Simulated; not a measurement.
Data sheet: SrO (DFT)

SrO:
```
CELL_PARAMETERS angstrom
      0.00000     2.56135     2.56135
      2.56135     0.00000     2.56135
      2.56135     2.56135     0.00000
ATOMIC_POSITIONS crystal
  Sr 0.50000 0.50000 0.50000
  O  0.00000 0.00000 0.00000
```

Space group Fm-3m (No. 225), rock salt; conventional cell a = 5.1227 Å, b = 5.1227 Å, c = 5.1227 Å, α = 90.00°, β = 90.00°, γ = 90.00°.

Method: PBEsol in a plane-wave PAW code. Geometry: relaxed at this level of theory. Other levels are named where they apply.

### Cell and energy

```
Property                                                      Result
-----------------------------------------------------  -------------
Volume per atom                                             16.80 Å³
Density                                                   5.12 g/cm³
Formation energy from the elements (no fitted shifts)  -2.77 eV/atom
```

### Electronic structure

```
Property                                                                                                                  Result
---------------------------------------------------------------------  ---------------------------------------------------------
Band gap                                                                                                      3.20 eV (indirect)
Valence-band maximum                                                                                                        at Γ
Conduction-band minimum                                                                              at X (3 equivalent valleys)
Smallest direct gap on the standard path                                                                                 3.27 eV
Electron effective mass                                                                    0.39, 0.39, 1.2 mₑ (principal values)
Electron effective mass with spin–orbit coupling                                           0.39, 0.39, 1.2 mₑ (principal values)
Hole effective mass, band 1 of 3 at the edge                              4.1 along [100], 4.1 along [110], 1.2 along [111] (mₑ)
Hole effective mass, band 2 of 3 at the edge                             4.1 along [100], 0.91 along [110], 1.2 along [111] (mₑ)
Hole effective mass, band 3 of 3 at the edge                           0.31 along [100], 0.42 along [110], 0.48 along [111] (mₑ)
Hole effective mass with spin–orbit coupling, band 1 of 2 at the edge     4.3 along [100], 1.6 along [110], 1.2 along [111] (mₑ)
Hole effective mass with spin–orbit coupling, band 2 of 2 at the edge  0.45 along [100], 0.53 along [110], 0.60 along [111] (mₑ)
HSE06 gap on the PBEsol cell                                                                                             4.79 eV
Gap with spin–orbit coupling                                                                                             3.18 eV
```

### Mechanics

```
Property                                                                      Result
--------------------------------------------  --------------------------------------
Bulk modulus (Birch–Murnaghan fit)                                          93.8 GPa
Pressure derivative B′                                                           4.5
Elastic constants (relaxed ions, GPa)              C11 = 184, C12 = 48.8, C44 = 54.8
Mechanical stability                          stable (all eigenvalues of C positive)
Hill bulk and shear moduli                                         93.9 and 59.6 GPa
Young's modulus                                                              148 GPa
Poisson's ratio                                                                 0.24
Debye temperature from the elastic constants                                   440 K
```

### Dielectric response

```
Item                                                   Result
----------------------------------------  -------------------
Electronic dielectric constant ε∞ (DFPT)                 3.87
Born charges (a third of the trace)       Sr +2.46, O -2.46 e
```

Measured values beside these (the calculation is for a static lattice, so differences also hold thermal and zero-point effects unless the basis says static lattice):

| quantity | measured | PBEsol | basis and source |
|---|---|---|---|
| a (Å) | 5.160 | 5.123 | room temperature; 300 K; as given in Juan A. Santana, Jaron T. Krogel, Paul R. C. Kent et al., The Journal of Chemical Physics (2016), arXiv:1608.06321 |
| B₀ (GPa) | 91.0 | 93.8 | room temperature; 300 K; as given in Juan A. Santana, Jaron T. Krogel, Paul R. C. Kent et al., The Journal of Chemical Physics (2016), arXiv:1608.06321 |
| K_Hill (GPa) | 91.2 | 93.9 | temperature not stated; as given in Cormac Toher, Corey Oses, Jose J. Plata et al., Physical Review Materials (2017), arXiv:1611.05714 |
| G_Hill (GPa) | 58.7 | 59.6 | temperature not stated; as given in Cormac Toher, Corey Oses, Jose J. Plata et al., Physical Review Materials (2017), arXiv:1611.05714 |
| C11 (GPa) | 175 | 184 | temperature not stated; as given in arXiv:1811.08464 |
| C12 (GPa) | 49.1 | 48.8 | temperature not stated; as given in arXiv:1811.08464 |
| C44 (GPa) | 55.9 | 54.8 | temperature not stated; as given in arXiv:1811.08464 |
| ΔH_f (eV/atom) | -3.07 | -2.77 | room temperature; 298 K; as given in arXiv:1811.08952 |

Symmetry was held in the PBEsol relaxation. The references are the lowest solids computed at this level, not always the standard phases (solids in place of the gases). Spin–orbit coupling is left out wherever it is not named.

Potentials: the earlier of the program's two PAW sets. The files were generated under PBE; for other functionals the program regenerates the frozen cores, and for LDA and PBEsol the local potential too.
